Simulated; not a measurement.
# MgHF (singlet): one geometry, many settings at scale of all distances = 1.000

What do other methods and options give for MgHF (singlet) at this geometry, and how long do they take?

Method: the settings change from run to run; program: unnamed code, Gaussian basis.

31 further runs of the same task are left out: 13 for a known fault of the program, 13 that didn't finish, 5 set aside as unsound or not needed.

**1. The geometry**

The geometry derives from a PBE0/def2-TZVP stationary point (not a proven minimum). All distances are scaled together.

3 atoms, charge 0, spin multiplicity 1.

Atoms are counted from 1 here; the program's logs count them from 0.

Bond lengths: F1–Mg2 1.756 Å, Mg2–H3 1.688 Å. Angles: F1–Mg2–H3 180.0°.

**2. CCSD(T)/6-31G**

Input file in.yaml:

```yaml
crystal:
  periodic: [false, false, false]
  atoms:
    - {symbol: F, position_ang: [0.000000, 0.000000, 1.733100]}
    - {symbol: Mg, position_ang: [0.000000, 0.000000, -0.022700]}
    - {symbol: H, position_ang: [0.000000, 0.000000, -1.710400]}
basis:
  gaussian: {orbitals: 6-31G}
magnetization: {spin_polarized: false}
hamiltonian: {xc: {name: B3LYP}}
correlation: {method: ccsd_t, electrons: valence}
```

On the command line:

```bash
> dft run in.yaml --threads 1 --pin off --events-out ev --progress --plain --max-ram 2393MiB
```

The log of the run:

```text
Functional definition: B3LYP
  name "B3LYP"
  cite "Stephens, Devlin, Chabalowski & Frisch, J. Phys. Chem. 98, 11623 (1994) doi:10.1021/j100096a001"
  cite "Becke, Phys. Rev. A 38, 3098 (1988) doi:10.1103/PhysRevA.38.3098"
  cite "Lee, Yang & Parr, Phys. Rev. B 37, 785 (1988) doi:10.1103/PhysRevB.37.785"
  cite "Vosko, Wilk & Nusair, Can. J. Phys. 58, 1200 (1980) doi:10.1139/p80-159"
  parameter a0 = 0.2
  parameter ax = 0.72
  parameter ac = 0.81
  exchange = (1 - a0 - ax)*slater_x + ax*b88_x + a0*exact_x
  correlation = (1 - ac)*vwn_rpa_c + ac*lyp_c
244 factors; integrals over basis functions are off by at most 2.3e-4 eV
mean field evaluation 1: about -8175.0473 eV, gradient 4.2e1 eV
mean field evaluation 2: about -8175.0494 eV, gradient 4.2e1 eV
mean field evaluation 4: about -8178.0913 eV, gradient 4.1e0 eV
mean field evaluation 8: about -8178.2044 eV, gradient 6.5e-1 eV
mean field evaluation 16: about -8147.2909 eV, gradient 4.4e1 eV
mean field -8178.20503645 eV, -300.5434917032 hartree, gradient 9.9e-6 eV, S^2 0.000000; 0 other end points of the search recorded, 0 dependent functions left out
2 core orbitals not correlated: weight in the atoms' cores, before any rotation towards them, 1.000 or more for the frozen orbitals, at most 0.000 for the correlated occupied ones
reference -8153.07963319 eV, -299.6201501638 hartree; 9, 9 occupied and 13, 13 virtual orbitals, 244 factors
second order -4.43846798 eV of doubles, -0.28360084 eV of singles
cycle   1  -4.27691303 eV  change    4.3e-1 eV  update   1.0e-1
cycle   2  -4.48597915 eV  change   -2.1e-1 eV  update   5.4e-2
cycle   3  -4.55023017 eV  change   -6.4e-2 eV  update   9.4e-3
cycle   4  -4.55481432 eV  change   -4.6e-3 eV  update   3.3e-3
cycle   5  -4.55418885 eV  change    6.3e-4 eV  update   1.2e-3
cycle   6  -4.55423242 eV  change   -4.4e-5 eV  update   3.5e-4
cycle   7  -4.55417769 eV  change    5.5e-5 eV  update   9.6e-5
cycle   8  -4.55414316 eV  change    3.5e-5 eV  update   3.4e-5
cycle   9  -4.55414053 eV  change    2.6e-6 eV  update   1.4e-5
perturbative correction -0.08086636 eV, -0.0029717838 hartree
Total energy: -8157.71464008 eV, -299.7904835253 hartree
```

It took 0.6 s on 1 thread of Arm Neoverse V2, shared host.

From the report: correlation -4.6350 eV; T1 0.012; largest double amplitude 0.06. The orbitals are Kohn-Sham ones, so correlation energy and T1 don't compare with those on Hartree-Fock orbitals.

**3. MP2 on RHF/pcseg-2**

in.yaml: that of step 2 with these lines changed.

```diff
@@ -7,5 +7,6 @@
 basis:
-  gaussian: {orbitals: 6-31G}
+  gaussian: {orbitals: pcseg-2}
 magnetization: {spin_polarized: false}
-hamiltonian: {xc: {name: B3LYP}}
-correlation: {method: ccsd_t, electrons: valence}
+correlation: {method: mp2, electrons: outside_noble_gas}
+accuracy: high
+output: {forces: true}
```

The command is unchanged.

The log of the run:

```text
Functional definition: HF
  name "HF"
  cite "Fock, Z. Phys. 61, 126 (1930) doi:10.1007/BF01340294"
  parent pbe
  exchange = exact_x
  correlation = 0
931 factors; integrals over basis functions are off by at most 7.2e-9 eV
mean field evaluation 1: about -8153.1439 eV, gradient 3.5e1 eV
mean field evaluation 2: about -8153.1677 eV, gradient 3.5e1 eV
mean field evaluation 4: about -8155.5935 eV, gradient 1.5e0 eV
mean field evaluation 8: about -8155.6111 eV, gradient 9.6e-4 eV
mean field -8155.61112959 eV, -299.7131809406 hartree, gradient 2.1e-8 eV, S^2 0.000000; 0 other end points of the search recorded, 0 dependent functions left out
6 core orbitals not correlated: weight in the atoms' cores, before any rotation towards them, 0.999 or more for the frozen orbitals, at most 0.001 for the correlated occupied ones
reference -8155.61112959 eV, -299.7131809406 hartree; 5, 5 occupied and 52, 52 virtual orbitals, 931 factors
second order -8.02395082 eV of doubles, -0.00000000 eV of singles
the calculation of the forces begins
mean field evaluation 16: about -8155.6111 eV, gradient 2.1e-8 eV
Total energy: -8163.63508041 eV, -300.0080556945 hartree
Atom 0 at     0.000000     0.000000     1.733100 Å, force    -0.000000    -0.000000     0.329441 eV/Å
Atom 1 at     0.000000     0.000000    -0.022700 Å, force    -0.000000     0.000000    -0.365864 eV/Å
Atom 2 at     0.000000     0.000000    -1.710400 Å, force     0.000000    -0.000000     0.036423 eV/Å
Dipole moment:     0.000000     0.000000    -0.281132 e Å
```

Run time: 1.3 s. Hardware: 1 thread of Arm Neoverse V2, shared host.

**4. BCCD on RHF/STO-3G**

in.yaml: that of step 3 with these lines changed.

```diff
@@ -7,6 +7,6 @@
 basis:
-  gaussian: {orbitals: pcseg-2}
+  gaussian: {orbitals: STO-3G}
 magnetization: {spin_polarized: false}
-correlation: {method: mp2, electrons: outside_noble_gas}
-accuracy: high
+correlation: {method: bccd, electrons: valence}
+scf: {lower_state_search: off}
 output: {forces: true}
```

Same command.

The log of the run:

```text
Functional definition: HF
  name "HF"
  cite "Fock, Z. Phys. 61, 126 (1930) doi:10.1007/BF01340294"
  parent pbe
  exchange = exact_x
  correlation = 0
these checks for a lower state are left out or cut short: starts, cluster_reference, orbital_swaps, neighbouring_geometries, increment
166 factors; integrals over basis functions are off by at most 2.1e-4 eV
mean field evaluation 1: about -8044.7608 eV, gradient 2.1e1 eV
mean field evaluation 2: about -8044.7826 eV, gradient 2.1e1 eV
mean field evaluation 4: about -8046.9602 eV, gradient 1.1e0 eV
mean field evaluation 8: about -8046.9650 eV, gradient 5.2e-4 eV
mean field -8046.96496758 eV, -295.7205081299 hartree, gradient 1.2e-6 eV, S^2 0.000000; 0 other end points of the search recorded, 0 dependent functions left out
2 core orbitals not correlated: weight in the atoms' cores, before any rotation towards them, 1.000 or more for the frozen orbitals, at most 0.000 for the correlated occupied ones
reference -8046.96496758 eV, -295.7205081299 hartree; 9, 9 occupied and 4, 4 virtual orbitals, 166 factors
second order -1.41774226 eV of doubles, -0.00000000 eV of singles
cycle   1  -1.53170093 eV  change   -1.1e-1 eV  update   6.7e-2
cycle   2  -1.66229732 eV  change   -1.3e-1 eV  update   2.2e-2
cycle   3  -1.68824606 eV  change   -2.6e-2 eV  update   1.3e-2
cycle   4  -1.68736888 eV  change    8.8e-4 eV  update   2.1e-3
cycle   5  -1.68848136 eV  change   -1.1e-3 eV  update   7.6e-4
cycle   6  -1.68872132 eV  change   -2.4e-4 eV  update   2.5e-4
cycle   7  -1.68864288 eV  change    7.8e-5 eV  update   1.1e-4
cycle   8  -1.68862387 eV  change    1.9e-5 eV  update   2.2e-5
cycle   9  -1.68863538 eV  change   -1.2e-5 eV  update   6.8e-6
the calculation of the forces begins
Total energy: -8048.65360296 eV, -295.7825643354 hartree
Atom 0 at     0.000000     0.000000     1.733100 Å, force     0.000000    -0.000000    -2.496184 eV/Å
Atom 1 at     0.000000     0.000000    -0.022700 Å, force     0.000000    -0.000000     0.363488 eV/Å
Atom 2 at     0.000000     0.000000    -1.710400 Å, force    -0.000000    -0.000000     2.132695 eV/Å
Dipole moment:    -0.000000    -0.000000    -0.083552 e Å
Checks for a lower state left out: starts, cluster_reference, orbital_swaps, neighbouring_geometries, increment
```

Run time: 0.18 s. Hardware: 1 thread of Arm Neoverse V2, shared host.

From the report: correlation -1.6886 eV; largest double amplitude 0.10.

**5. CCSD/cc-pVTZ-DK**

in.yaml: that of step 4 with these lines changed.

```diff
@@ -7,6 +7,5 @@
 basis:
-  gaussian: {orbitals: STO-3G}
+  gaussian: {orbitals: cc-pVTZ-DK}
 magnetization: {spin_polarized: false}
-correlation: {method: bccd, electrons: valence}
-scf: {lower_state_search: off}
-output: {forces: true}
+hamiltonian: {xc: {name: r2SCAN}}
+correlation: {method: ccsd, electrons: outside_noble_gas}
```

The command is unchanged.

The log of the run:

```text
Functional definition: r2SCAN
  name "r2SCAN"
  cite "Furness, Kaplan, Ning, Perdew & Sun, J. Phys. Chem. Lett. 11, 8208 (2020) doi:10.1021/acs.jpclett.0c02405"
  cite "Furness, Kaplan, Ning, Perdew & Sun, J. Phys. Chem. Lett. 11, 9248 (2020) doi:10.1021/acs.jpclett.0c03077"
  parent r2scan
  parameter k0 = 0.174
  parameter k1 = 0.065
  parameter a1 = 4.9479
  exchange = r2scan_x(k0 = k0, k1 = k1, a1 = a1)
  correlation = r2scan_c
456 factors; integrals over basis functions are off by at most 1.2e-3 eV
mean field evaluation 1: about -8185.3589 eV, gradient 4.7e1 eV
mean field evaluation 2: about -8185.3541 eV, gradient 4.7e1 eV
mean field evaluation 4: about -8188.7581 eV, gradient 7.0e0 eV
mean field evaluation 8: about -8188.9979 eV, gradient 1.1e0 eV
mean field evaluation 16: about -8188.9996 eV, gradient 2.0e-6 eV
mean field -8188.99961187 eV, -300.9401850330 hartree, gradient 2.0e-6 eV, S^2 0.000000; 0 other end points of the search recorded, 0 dependent functions left out
6 core orbitals not correlated: weight in the atoms' cores, before any rotation towards them, 0.999 or more for the frozen orbitals, at most 0.001 for the correlated occupied ones
reference -8166.23667601 eV, -300.1036625695 hartree; 5, 5 occupied and 67, 67 virtual orbitals, 456 factors
second order -8.63016696 eV of doubles, -0.19008581 eV of singles
cycle   1  -8.39665098 eV  change    4.2e-1 eV  update   8.4e-2
cycle   2  -8.61965246 eV  change   -2.2e-1 eV  update   4.0e-2
cycle   3  -8.70294649 eV  change   -8.3e-2 eV  update   8.0e-3
cycle   4  -8.69960100 eV  change    3.3e-3 eV  update   2.5e-3
cycle   5  -8.69827512 eV  change    1.3e-3 eV  update   8.5e-4
cycle   6  -8.69925249 eV  change   -9.8e-4 eV  update   4.0e-4
cycle   7  -8.69930148 eV  change   -4.9e-5 eV  update   1.1e-4
cycle   8  -8.69923422 eV  change    6.7e-5 eV  update   3.7e-5
cycle   9  -8.69922766 eV  change    6.6e-6 eV  update   1.1e-5
Total energy: -8174.93590368 eV, -300.4233532896 hartree
Relativity: scalar
```

Wall time 3.3 s (1 thread of Arm Neoverse V2, shared host).

From the report: correlation -8.6992 eV; T1 0.012; largest double amplitude 0.04. The orbitals are Kohn-Sham ones, so correlation energy and T1 don't compare with those on Hartree-Fock orbitals.

**6. CCSD(T) on RHF/6-31G**

Input file in.yaml:

```yaml
crystal:
  periodic: [false, false, false]
  atoms:
    - {symbol: F, position_ang: [0.000000, 0.000000, 1.733100]}
    - {symbol: Mg, position_ang: [0.000000, 0.000000, -0.022700]}
    - {symbol: H, position_ang: [0.000000, 0.000000, -1.710400]}
basis:
  gaussian: {orbitals: 6-31G, point_charges: [{charge: -1.00, position_ang: [2.708, -0.330, -0.382]}]}
magnetization: {spin_polarized: false}
correlation: {method: ccsd_t, electrons: outside_noble_gas}
scf: {lower_state_search: off}
```

The command is unchanged.

The log of the run:

```text
Functional definition: HF
  name "HF"
  cite "Fock, Z. Phys. 61, 126 (1930) doi:10.1007/BF01340294"
  parent pbe
  exchange = exact_x
  correlation = 0
these checks for a lower state are left out or cut short: stability, starts, cluster_reference, orbital_swaps, neighbouring_geometries, increment
244 factors; integrals over basis functions are off by at most 2.3e-4 eV
mean field evaluation 1: about -8152.5093 eV, gradient 3.3e1 eV
mean field evaluation 2: about -8152.5318 eV, gradient 3.3e1 eV
mean field evaluation 4: about -8154.6712 eV, gradient 1.2e0 eV
mean field evaluation 8: about -8154.6830 eV, gradient 1.0e-3 eV
mean field -8154.68300359 eV, -299.6790729392 hartree, gradient 1.6e-6 eV, S^2 0.000000; 0 other end points of the search recorded, 0 dependent functions left out
6 core orbitals not correlated: weight in the atoms' cores, before any rotation towards them, 0.999 or more for the frozen orbitals, at most 0.001 for the correlated occupied ones
reference -8154.68300359 eV, -299.6790729392 hartree; 5, 5 occupied and 13, 13 virtual orbitals, 244 factors
second order -3.95580007 eV of doubles, -0.00000000 eV of singles
cycle   1  -3.93399638 eV  change    2.2e-2 eV  update   7.0e-2
cycle   2  -4.06850846 eV  change   -1.3e-1 eV  update   2.5e-2
cycle   3  -4.12993555 eV  change   -6.1e-2 eV  update   1.6e-2
cycle   4  -4.12974270 eV  change    1.9e-4 eV  update   3.7e-3
cycle   5  -4.12627442 eV  change    3.5e-3 eV  update   1.5e-3
cycle   6  -4.12620837 eV  change    6.6e-5 eV  update   4.0e-4
cycle   7  -4.12634848 eV  change   -1.4e-4 eV  update   1.4e-4
cycle   8  -4.12635233 eV  change   -3.8e-6 eV  update   4.9e-5
cycle   9  -4.12635781 eV  change   -5.5e-6 eV  update   1.8e-5
cycle  10  -4.12636681 eV  change   -9.0e-6 eV  update   6.0e-6
perturbative correction -0.03382923 eV, -0.0012432013 hartree
Total energy: -8158.84319963 eV, -299.8319573238 hartree
Checks for a lower state left out: stability, starts, cluster_reference, orbital_swaps, neighbouring_geometries, increment
```

Wall time 0.12 s (1 thread of Arm Neoverse V2, shared host).

From the report: correlation -4.1602 eV; T1 0.018; largest double amplitude 0.06.

(Continued in part 2 of 2.)
